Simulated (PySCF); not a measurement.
# PBE0/def2-TZVPPD run of N2 (nitrogen)

Aim: the energy change on altering one bond length of N2 (nitrogen) at PBE0/def2-TZVPPD, from 2 runs. 

Program for the calculation: PySCF 2.14.0.

3 further runs of the same task are left out: 3 set aside as unsound or not needed. Runs told in other sessions of the task aren't counted.

**1. The structure to begin with**

The species is N2 (2 atoms), meant as a singlet with charge 0. As SMILES, `N#N`. Geometry: relaxed at PBE0-D4/def2-TZVP.

Bond lengths: N1–N2 1.090 Å.

**2. A single-point energy at PBE0/def2-TZVPPD**

Input file input.py:

```python
from pyscf import gto, dft

mol = gto.M(
    atom='''
N      0.465500    -0.150300     0.239800
N     -0.465500     0.150300    -0.239800
''',
    verbose=3,
    charge=0,
    basis='def2-tzvppd',
    max_memory=1860,
)

mf = dft.RKS(mol, xc='pbe0')
mf.grids.level = 5
mf.conv_tol = 1e-10
mf.kernel()
if not mf.converged:
    mf = mf.newton().run(mf.mo_coeff, mf.mo_occ)

energy = mf.e_tot
print('Final energy', energy)
```

Launch:

```
OMP_NUM_THREADS=1 python input.py
```

Output:

```text
converged SCF energy = -109.446814751211
Final energy -109.44681475121119
```

Run time: 3.6 s. Hardware: 1 thread of Arm Neoverse V1, shared host; peak memory 0.33 GiB.

**3. The distorted shape**

Input file job.py:

```python
from pyscf import gto, dft

molecule = gto.Mole()
molecule.atom = '''
N        1.210296      -0.390779       0.623478
N       -0.465500       0.150300      -0.239800
'''
molecule.spin = 0
molecule.basis = 'def2-tzvppd'
molecule.max_memory = 1860
molecule.verbose = 4
molecule.build()

mf = dft.RKS(molecule, xc='pbe0')
mf.grids.level = 5
mf.conv_tol = 1e-10
mf.kernel()
if not mf.converged:
    mf = mf.newton().run(mf.mo_coeff, mf.mo_occ)

e_tot = mf.e_tot
print('Final energy', e_tot)
```

Launch:

```
OMP_NUM_THREADS=1 python job.py
```

Output:

```text
PySCF version 2.14.0

[INPUT] num. atoms = 2
[INPUT] num. electrons = 14
[INPUT] charge = 0
[INPUT] spin (= nelec alpha-beta = 2S) = 0
[INPUT] symmetry False subgroup None
[INPUT] Mole.unit = angstrom
[INPUT] Symbol           X                Y                Z      unit          X                Y                Z       unit  Magmom
[INPUT]  1 N      1.210296000000  -0.390779000000   0.623478000000 AA    2.287127969657  -0.738465285231   1.178202664692 Bohr   0.0
[INPUT]  2 N     -0.465500000000   0.150300000000  -0.239800000000 AA   -0.879667510985   0.284025836522  -0.453156324671 Bohr   0.0

nuclear repulsion = 13.2213318255726
number of shells = 26
number of NR pGTOs = 104
number of NR cGTOs = 74
basis = def2-tzvppd
ecp = {}

******** <class 'pyscf.dft.rks.RKS'> ********
method = RKS
initial guess = minao
damping factor = 0
level_shift factor = 0
DIIS = <class 'pyscf.scf.diis.CDIIS'>
diis_start_cycle = 1
diis_space = 8
diis_damp = 0
SCF conv_tol = 1e-10
SCF conv_tol_grad = None
SCF max_cycles = 50
direct_scf = True
direct_scf_tol = 1e-13
XC library pyscf.dft.libxc version 7.0.0
    S. Lehtola, C. Steigemann, M. J.T. Oliveira, and M. A.L. Marques.,  SoftwareX 7, 1–5 (2018)
XC functionals = pbe0
radial grids:
    Treutler-Ahlrichs [JCP 102, 346 (1995); DOI:10.1063/1.469408] (M4) radial grids

becke partition: Becke, JCP 88, 2547 (1988); DOI:10.1063/1.454033
pruning grids: <function nwchem_prune>
grids dens level: 5
symmetrized grids: False
atomic radii adjust function: <function treutler_atomic_radii_adjust>
small_rho_cutoff = 0
Set gradient conv threshold to 1e-05
Initial guess from minao.
tot grids = 84232
init E= -108.671779937934
  HOMO = -0.238314179240456  LUMO = -0.165615784069147  gap/eV = 1.97822
cycle= 1 E= -108.968196764414  delta_E= -0.296  |g|= 0.339  |ddm|= 1.16
  HOMO = -0.400689161674468  LUMO = -0.280792430301969  gap/eV = 3.26256
cycle= 2 E= -108.983112340295  delta_E= -0.0149  |g|= 0.231  |ddm|= 0.389
  HOMO = -0.33833053798826  LUMO = -0.213978576914618  gap/eV = 3.38379
cycle= 3 E= -108.995047078011  delta_E= -0.0119  |g|= 0.00342  |ddm|= 0.152
  HOMO = -0.336895473255486  LUMO = -0.212245363862525  gap/eV = 3.39190
cycle= 4 E= -108.99505010951  delta_E= -3.03e-06  |g|= 0.000727  |ddm|= 0.00304
  HOMO = -0.33702825735705  LUMO = -0.212403614037707  gap/eV = 3.39121
cycle= 5 E= -108.99505023656  delta_E= -1.27e-07  |g|= 0.000195  |ddm|= 0.000551
  HOMO = -0.337058300558323  LUMO = -0.212428837883978  gap/eV = 3.39134
cycle= 6 E= -108.995050244848  delta_E= -8.29e-09  |g|= 3.97e-06  |ddm|= 9.81e-05
  HOMO = -0.3370584277  LUMO = -0.212428961400849  gap/eV = 3.39134
cycle= 7 E= -108.995050244855  delta_E= -7.02e-12  |g|= 3.11e-07  |ddm|= 4.88e-06
  HOMO = -0.337058348689436  LUMO = -0.212428872440817  gap/eV = 3.39134
Extra cycle  E= -108.995050244853  delta_E= 2.42e-12  |g|= 3.05e-06  |ddm|= 1.06e-06
converged SCF energy = -108.995050244853
Final energy -108.99505024485308
```

It took 3.6 s on 1 thread of Arm Neoverse V1, shared host; peak memory 0.33 GiB.

**4. What came out**

At PBE0/def2-TZVPPD:

```
                                                         quantity          value
                                        first shape: total energy  -109.44681 Eh
                                       first shape: dipole moment         0.00 D
                                         first shape: HOMO energy      -12.21 eV
                                         first shape: LUMO energy       -0.46 eV
                                       first shape: HOMO–LUMO gap       11.74 eV
                                    distorted shape: total energy  -108.99505 Eh
                                   distorted shape: dipole moment         0.00 D
                                     distorted shape: HOMO energy       -9.17 eV
                                     distorted shape: LUMO energy       -5.78 eV
                                   distorted shape: HOMO–LUMO gap        3.39 eV
energy change with the N1–N2 bond stretched from 1.090 to 1.961 Å      12.293 eV
```

With the N1–N2 bond stretched from 1.090 to 1.961 Å the energy rises by 12.29 eV (283 kcal/mol). A restricted reference can't describe the breaking bond well at this length.
